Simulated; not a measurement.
# BH₃+ (doublet): PBE, BLYP, r2SCAN, B97M-V, PBE0, B3LYP, wB97M-V, B2PLYP over vertical spin and charge gaps, def2-QZVPP, part 2 of 3

Gaussian basis; def2-QZVPP, all electrons in the functionals, frozen cores in the correlation of double hybrids and RPA. The steps go on from the part before.

### Step 14. B97M-V, charge 1, doublet

in.yaml

```yaml
crystal:
  periodic: [false, false, false]
  atoms:
    - {symbol: B, position_ang: [0.000000, 0.000000, 0.068140]}
    - {symbol: H, position_ang: [0.000000, 0.717784, -0.986606]}
    - {symbol: H, position_ang: [0.000000, 0.000000, 1.242354]}
    - {symbol: H, position_ang: [0.000000, -0.717784, -0.986606]}
basis:
  gaussian: {orbitals: "def2-QZVPP.json"}
total_charge: 1
magnetization: {spin_polarized: true, initial_magnetization: 1}
hamiltonian: {xc: {name: B97M-V}}
```

The run is started by

```bash
dft run in.yaml --threads 1 --pin off --events-out ev --progress --plain --max-ram 2393MiB
```

Standard output, cut to the lines that bear on the results:

```text
Functional definition: B97M-V
  name "B97M-V"
  cite "Mardirossian & Head-Gordon, J. Chem. Phys. 142, 074111 (2015) doi:10.1063/1.4907719"
  cite "Becke, J. Chem. Phys. 107, 8554 (1997) doi:10.1063/1.475007"
  cite "Vydrov & Van Voorhis, J. Chem. Phys. 133, 244103 (2010) doi:10.1063/1.3521275"
  # Of w^i u^j: cxij and so on, Table III.
[...]
  gx(w, u) = cx00 + cx01*u + cx02*u^2 + (cx10 + cx11*u)*w
[...]
  gos(w, u) = cos00 + cos01*u + cos03*u^3 + cos10*w + cos32*w^3*u^2
[...]
      + integral(e_c_pw_mod_opposite_spin*gos(b97_w_opposite, b97_u_opposite)) + vv10(b, c)
391 factors; their error is unknown
[...]
mean field -712.38098366 eV, -26.1795182802 hartree, gradient 8.5e-5 eV, S^2 0.753244; 0 other end points of the search recorded, 0 dependent functions left out
reference -712.38102995 eV, -26.1795199815 hartree; 4, 3 occupied and 143, 144 virtual orbitals, 391 factors
Total energy: -712.38102995 eV, -26.1795199815 hartree
```

Wall time 11 s (1 thread of Arm Neoverse N1, shared host).

From the report: ⟨S²⟩ of the determinant 0.753 (pure doublet: 0.75).

### Step 15. B97M-V, charge 0, singlet

in.yaml, as its differences from that of step 14:

```diff
@@ -9,4 +9,2 @@
   gaussian: {orbitals: "def2-QZVPP.json"}
-total_charge: 1
-magnetization: {spin_polarized: true, initial_magnetization: 1}
 hamiltonian: {xc: {name: B97M-V}}
```

The command is unchanged.

Standard output, cut to the lines that bear on the results:

```text
Functional definition: B97M-V
  name "B97M-V"
  cite "Mardirossian & Head-Gordon, J. Chem. Phys. 142, 074111 (2015) doi:10.1063/1.4907719"
  cite "Becke, J. Chem. Phys. 107, 8554 (1997) doi:10.1063/1.475007"
  cite "Vydrov & Van Voorhis, J. Chem. Phys. 133, 244103 (2010) doi:10.1063/1.3521275"
  # Of w^i u^j: cxij and so on, Table III.
[...]
  gx(w, u) = cx00 + cx01*u + cx02*u^2 + (cx10 + cx11*u)*w
[...]
  gos(w, u) = cos00 + cos01*u + cos03*u^3 + cos10*w + cos32*w^3*u^2
[...]
      + integral(e_c_pw_mod_opposite_spin*gos(b97_w_opposite, b97_u_opposite)) + vv10(b, c)
391 factors; their error is unknown
[...]
mean field -722.86864340 eV, -26.5649326669 hartree, gradient 3.9e-5 eV, S^2 0.000000; 0 other end points of the search recorded, 0 dependent functions left out
reference -722.86870325 eV, -26.5649348666 hartree; 4, 4 occupied and 143, 143 virtual orbitals, 391 factors
Total energy: -722.86870325 eV, -26.5649348666 hartree
```

Wall time 5.5 s (1 thread of Arm Neoverse N1, shared host).

From charge 1, doublet: -241.9 kcal/mol.

### Step 16. B97M-V, charge 0, triplet

in.yaml, as its differences from that of step 15:

```diff
@@ -9,2 +9,3 @@
   gaussian: {orbitals: "def2-QZVPP.json"}
+magnetization: {spin_polarized: true, initial_magnetization: 2}
 hamiltonian: {xc: {name: B97M-V}}
```

Launched as before.

Standard output, cut to the lines that bear on the results:

```text
Functional definition: B97M-V
  name "B97M-V"
  cite "Mardirossian & Head-Gordon, J. Chem. Phys. 142, 074111 (2015) doi:10.1063/1.4907719"
  cite "Becke, J. Chem. Phys. 107, 8554 (1997) doi:10.1063/1.475007"
  cite "Vydrov & Van Voorhis, J. Chem. Phys. 133, 244103 (2010) doi:10.1063/1.3521275"
  # Of w^i u^j: cxij and so on, Table III.
[...]
  gx(w, u) = cx00 + cx01*u + cx02*u^2 + (cx10 + cx11*u)*w
[...]
  gos(w, u) = cos00 + cos01*u + cos03*u^3 + cos10*w + cos32*w^3*u^2
[...]
      + integral(e_c_pw_mod_opposite_spin*gos(b97_w_opposite, b97_u_opposite)) + vv10(b, c)
391 factors; their error is unknown
[...]
mean field -720.34530017 eV, -26.4722015137 hartree, gradient 4.9e-5 eV, S^2 2.008988; 0 other end points of the search recorded, 0 dependent functions left out
reference -720.34536944 eV, -26.4722040592 hartree; 5, 3 occupied and 142, 144 virtual orbitals, 391 factors
Total energy: -720.34536944 eV, -26.4722040592 hartree
```

Run time: 12 s. Hardware: 1 thread of Arm Neoverse N1, shared host.

From the report: ⟨S²⟩ of the determinant 2.009 (pure triplet: 2.00).

From charge 1, doublet: -183.7 kcal/mol.

### Step 17. B97M-V, charge 1, quartet

in.yaml, as its differences from that of step 16:

```diff
@@ -9,3 +9,4 @@
   gaussian: {orbitals: "def2-QZVPP.json"}
-magnetization: {spin_polarized: true, initial_magnetization: 2}
+total_charge: 1
+magnetization: {spin_polarized: true, initial_magnetization: 3}
 hamiltonian: {xc: {name: B97M-V}}
```

The command is unchanged.

Standard output, cut to the lines that bear on the results:

```text
Functional definition: B97M-V
  name "B97M-V"
  cite "Mardirossian & Head-Gordon, J. Chem. Phys. 142, 074111 (2015) doi:10.1063/1.4907719"
  cite "Becke, J. Chem. Phys. 107, 8554 (1997) doi:10.1063/1.475007"
  cite "Vydrov & Van Voorhis, J. Chem. Phys. 133, 244103 (2010) doi:10.1063/1.3521275"
  # Of w^i u^j: cxij and so on, Table III.
[...]
  gx(w, u) = cx00 + cx01*u + cx02*u^2 + (cx10 + cx11*u)*w
[...]
  gos(w, u) = cos00 + cos01*u + cos03*u^3 + cos10*w + cos32*w^3*u^2
[...]
      + integral(e_c_pw_mod_opposite_spin*gos(b97_w_opposite, b97_u_opposite)) + vv10(b, c)
391 factors; their error is unknown
[...]
mean field -705.98273749 eV, -25.9443870706 hartree, gradient 7.3e-5 eV, S^2 3.752842; 0 other end points of the search recorded, 0 dependent functions left out
reference -705.98280133 eV, -25.9443894164 hartree; 5, 2 occupied and 142, 145 virtual orbitals, 391 factors
Total energy: -705.98280133 eV, -25.9443894164 hartree
```

Wall time 12 s (1 thread of Arm Neoverse N1, shared host).

From the report: ⟨S²⟩ of the determinant 3.753 (pure quartet: 3.75).

From charge 1, doublet: +147.5 kcal/mol.

### Step 18. PBE0, charge 1, doublet

in.yaml, as its differences from that of step 17:

```diff
@@ -10,3 +10,4 @@
 total_charge: 1
-magnetization: {spin_polarized: true, initial_magnetization: 3}
-hamiltonian: {xc: {name: B97M-V}}
+magnetization: {spin_polarized: true, initial_magnetization: 1}
+hamiltonian: {xc: {name: PBE0}}
+output: {orbitals: {seedname: orbitals}}
```

Launched as before.

Standard output, cut to the lines that bear on the results:

```text
Functional definition: PBE0
  name "PBE0"
  cite "Adamo & Barone, J. Chem. Phys. 110, 6158 (1999) doi:10.1063/1.478522"
  cite "Perdew, Burke & Ernzerhof, Phys. Rev. Lett. 77, 3865 (1996) doi:10.1103/PhysRevLett.77.3865"
  parent pbe
[...]
391 factors; their error is unknown
[...]
mean field -711.08394565 eV, -26.1318530127 hartree, gradient 2.9e-5 eV, S^2 0.754213; 0 other end points of the search recorded, 0 dependent functions left out
reference -711.08396964 eV, -26.1318538942 hartree; 4, 3 occupied and 143, 144 virtual orbitals, 391 factors
Total energy: -711.08396964 eV, -26.1318538942 hartree
```

Wall time 2.6 s (1 thread of Arm Neoverse N1, shared host).

From the report: ⟨S²⟩ of the determinant 0.754 (pure doublet: 0.75).

### Step 19. PBE0, charge 0, singlet

in.yaml, as its differences from that of step 18:

```diff
@@ -9,4 +9,2 @@
   gaussian: {orbitals: "def2-QZVPP.json"}
-total_charge: 1
-magnetization: {spin_polarized: true, initial_magnetization: 1}
 hamiltonian: {xc: {name: PBE0}}
```

The command is unchanged.

Standard output, cut to the lines that bear on the results:

```text
Functional definition: PBE0
  name "PBE0"
  cite "Adamo & Barone, J. Chem. Phys. 110, 6158 (1999) doi:10.1063/1.478522"
  cite "Perdew, Burke & Ernzerhof, Phys. Rev. Lett. 77, 3865 (1996) doi:10.1103/PhysRevLett.77.3865"
  parent pbe
[...]
391 factors; their error is unknown
[...]
mean field -721.33850554 eV, -26.5087011380 hartree, gradient 5.1e-6 eV, S^2 0.000000; 0 other end points of the search recorded, 0 dependent functions left out
reference -721.33853648 eV, -26.5087022747 hartree; 4, 4 occupied and 143, 143 virtual orbitals, 391 factors
Total energy: -721.33853648 eV, -26.5087022747 hartree
```

Run time: 1.7 s. Hardware: 1 thread of Arm Neoverse N1, shared host.

From charge 1, doublet: -236.5 kcal/mol.

### Step 20. PBE0, charge 0, triplet

in.yaml, as its differences from that of step 19:

```diff
@@ -9,2 +9,3 @@
   gaussian: {orbitals: "def2-QZVPP.json"}
+magnetization: {spin_polarized: true, initial_magnetization: 2}
 hamiltonian: {xc: {name: PBE0}}
```

Same command.

Standard output, cut to the lines that bear on the results:

```text
Functional definition: PBE0
  name "PBE0"
  cite "Adamo & Barone, J. Chem. Phys. 110, 6158 (1999) doi:10.1063/1.478522"
  cite "Perdew, Burke & Ernzerhof, Phys. Rev. Lett. 77, 3865 (1996) doi:10.1103/PhysRevLett.77.3865"
  parent pbe
[...]
391 factors; their error is unknown
[...]
mean field -719.03396900 eV, -26.4240109819 hartree, gradient 6.3e-5 eV, S^2 2.008561; 0 other end points of the search recorded, 0 dependent functions left out
reference -719.03400615 eV, -26.4240123474 hartree; 5, 3 occupied and 142, 144 virtual orbitals, 391 factors
Total energy: -719.03400615 eV, -26.4240123474 hartree
```

Run time: 2.8 s. Hardware: 1 thread of Arm Neoverse N1, shared host.

From the report: ⟨S²⟩ of the determinant 2.009 (pure triplet: 2.00).

From charge 1, doublet: -183.3 kcal/mol.

### Step 21. PBE0, charge 1, quartet

in.yaml, as its differences from that of step 20:

```diff
@@ -9,3 +9,4 @@
   gaussian: {orbitals: "def2-QZVPP.json"}
-magnetization: {spin_polarized: true, initial_magnetization: 2}
+total_charge: 1
+magnetization: {spin_polarized: true, initial_magnetization: 3}
 hamiltonian: {xc: {name: PBE0}}
```

The command is unchanged.

Standard output, cut to the lines that bear on the results:

```text
Functional definition: PBE0
  name "PBE0"
  cite "Adamo & Barone, J. Chem. Phys. 110, 6158 (1999) doi:10.1063/1.478522"
  cite "Perdew, Burke & Ernzerhof, Phys. Rev. Lett. 77, 3865 (1996) doi:10.1103/PhysRevLett.77.3865"
  parent pbe
[...]
391 factors; their error is unknown
[...]
mean field -704.86749160 eV, -25.9034025400 hartree, gradient 9.9e-6 eV, S^2 3.751479; 0 other end points of the search recorded, 0 dependent functions left out
reference -704.86752429 eV, -25.9034037412 hartree; 5, 2 occupied and 142, 145 virtual orbitals, 391 factors
Total energy: -704.86752429 eV, -25.9034037412 hartree
```

Run time: 3.1 s. Hardware: 1 thread of Arm Neoverse N1, shared host.

From the report: ⟨S²⟩ of the determinant 3.751 (pure quartet: 3.75).

From charge 1, doublet: +143.4 kcal/mol.

### Step 22. B3LYP, charge 1, doublet

in.yaml, as its differences from that of step 21:

```diff
@@ -10,4 +10,3 @@
 total_charge: 1
-magnetization: {spin_polarized: true, initial_magnetization: 3}
-hamiltonian: {xc: {name: PBE0}}
-output: {orbitals: {seedname: orbitals}}
+magnetization: {spin_polarized: true, initial_magnetization: 1}
+hamiltonian: {xc: {name: B3LYP}}
```

Launched as before.

Standard output, cut to the lines that bear on the results:

```text
Functional definition: B3LYP
  name "B3LYP"
  cite "Stephens, Devlin, Chabalowski & Frisch, J. Phys. Chem. 98, 11623 (1994) doi:10.1021/j100096a001"
  cite "Becke, Phys. Rev. A 38, 3098 (1988) doi:10.1103/PhysRevA.38.3098"
  cite "Lee, Yang & Parr, Phys. Rev. B 37, 785 (1988) doi:10.1103/PhysRevB.37.785"
  cite "Vosko, Wilk & Nusair, Can. J. Phys. 58, 1200 (1980) doi:10.1139/p80-159"
[...]
391 factors; their error is unknown
[...]
mean field -712.51052301 eV, -26.1842787637 hartree, gradient 2.8e-5 eV, S^2 0.753358; 0 other end points of the search recorded, 0 dependent functions left out
reference -712.51069617 eV, -26.1842851270 hartree; 4, 3 occupied and 143, 144 virtual orbitals, 391 factors
Total energy: -712.51069617 eV, -26.1842851270 hartree
```

Run time: 3 s. Hardware: 1 thread of Arm Neoverse N1, shared host.

From the report: ⟨S²⟩ of the determinant 0.753 (pure doublet: 0.75).

### Step 23. B3LYP, charge 0, singlet

in.yaml, as its differences from that of step 22:

```diff
@@ -9,4 +9,2 @@
   gaussian: {orbitals: "def2-QZVPP.json"}
-total_charge: 1
-magnetization: {spin_polarized: true, initial_magnetization: 1}
 hamiltonian: {xc: {name: B3LYP}}
```

Same command.

Standard output, cut to the lines that bear on the results:

```text
Functional definition: B3LYP
  name "B3LYP"
  cite "Stephens, Devlin, Chabalowski & Frisch, J. Phys. Chem. 98, 11623 (1994) doi:10.1021/j100096a001"
  cite "Becke, Phys. Rev. A 38, 3098 (1988) doi:10.1103/PhysRevA.38.3098"
  cite "Lee, Yang & Parr, Phys. Rev. B 37, 785 (1988) doi:10.1103/PhysRevB.37.785"
  cite "Vosko, Wilk & Nusair, Can. J. Phys. 58, 1200 (1980) doi:10.1139/p80-159"
[...]
391 factors; their error is unknown
[...]
mean field -722.89811088 eV, -26.5660155769 hartree, gradient 8.1e-6 eV, S^2 0.000000; 0 other end points of the search recorded, 0 dependent functions left out
reference -722.89832757 eV, -26.5660235401 hartree; 4, 4 occupied and 143, 143 virtual orbitals, 391 factors
Total energy: -722.89832757 eV, -26.5660235401 hartree
```

Wall time 1.8 s (1 thread of Arm Neoverse N1, shared host).

From charge 1, doublet: -239.5 kcal/mol.

### Step 24. B3LYP, charge 0, triplet

in.yaml, as its differences from that of step 23:

```diff
@@ -9,2 +9,3 @@
   gaussian: {orbitals: "def2-QZVPP.json"}
+magnetization: {spin_polarized: true, initial_magnetization: 2}
 hamiltonian: {xc: {name: B3LYP}}
```

Launched as before.

Standard output, cut to the lines that bear on the results:

```text
Functional definition: B3LYP
  name "B3LYP"
  cite "Stephens, Devlin, Chabalowski & Frisch, J. Phys. Chem. 98, 11623 (1994) doi:10.1021/j100096a001"
  cite "Becke, Phys. Rev. A 38, 3098 (1988) doi:10.1103/PhysRevA.38.3098"
  cite "Lee, Yang & Parr, Phys. Rev. B 37, 785 (1988) doi:10.1103/PhysRevB.37.785"
  cite "Vosko, Wilk & Nusair, Can. J. Phys. 58, 1200 (1980) doi:10.1139/p80-159"
[...]
391 factors; their error is unknown
[...]
mean field -720.38186994 eV, -26.4735454279 hartree, gradient 6.1e-5 eV, S^2 2.006044; 0 other end points of the search recorded, 0 dependent functions left out
reference -720.38208720 eV, -26.4735534122 hartree; 5, 3 occupied and 142, 144 virtual orbitals, 391 factors
Total energy: -720.38208720 eV, -26.4735534122 hartree
```

Wall time 3 s (1 thread of Arm Neoverse N1, shared host).

From the report: ⟨S²⟩ of the determinant 2.006 (pure triplet: 2.00).

From charge 1, doublet: -181.5 kcal/mol.

### Step 25. B3LYP, charge 1, quartet

in.yaml, as its differences from that of step 24:

```diff
@@ -9,3 +9,4 @@
   gaussian: {orbitals: "def2-QZVPP.json"}
-magnetization: {spin_polarized: true, initial_magnetization: 2}
+total_charge: 1
+magnetization: {spin_polarized: true, initial_magnetization: 3}
 hamiltonian: {xc: {name: B3LYP}}
```

Launched as before.

Standard output, cut to the lines that bear on the results:

```text
Functional definition: B3LYP
  name "B3LYP"
  cite "Stephens, Devlin, Chabalowski & Frisch, J. Phys. Chem. 98, 11623 (1994) doi:10.1021/j100096a001"
  cite "Becke, Phys. Rev. A 38, 3098 (1988) doi:10.1103/PhysRevA.38.3098"
  cite "Lee, Yang & Parr, Phys. Rev. B 37, 785 (1988) doi:10.1103/PhysRevB.37.785"
  cite "Vosko, Wilk & Nusair, Can. J. Phys. 58, 1200 (1980) doi:10.1139/p80-159"
[...]
391 factors; their error is unknown
[...]
mean field -706.04843650 eV, -25.9468014645 hartree, gradient 4.1e-6 eV, S^2 3.751657; 0 other end points of the search recorded, 0 dependent functions left out
reference -706.04862870 eV, -25.9468085279 hartree; 5, 2 occupied and 142, 145 virtual orbitals, 391 factors
Total energy: -706.04862870 eV, -25.9468085279 hartree
```

It took 3.3 s on 1 thread of Arm Neoverse N1, shared host.

From the report: ⟨S²⟩ of the determinant 3.752 (pure quartet: 3.75).

From charge 1, doublet: +149.0 kcal/mol.

(Continued in part 3 of 3.)
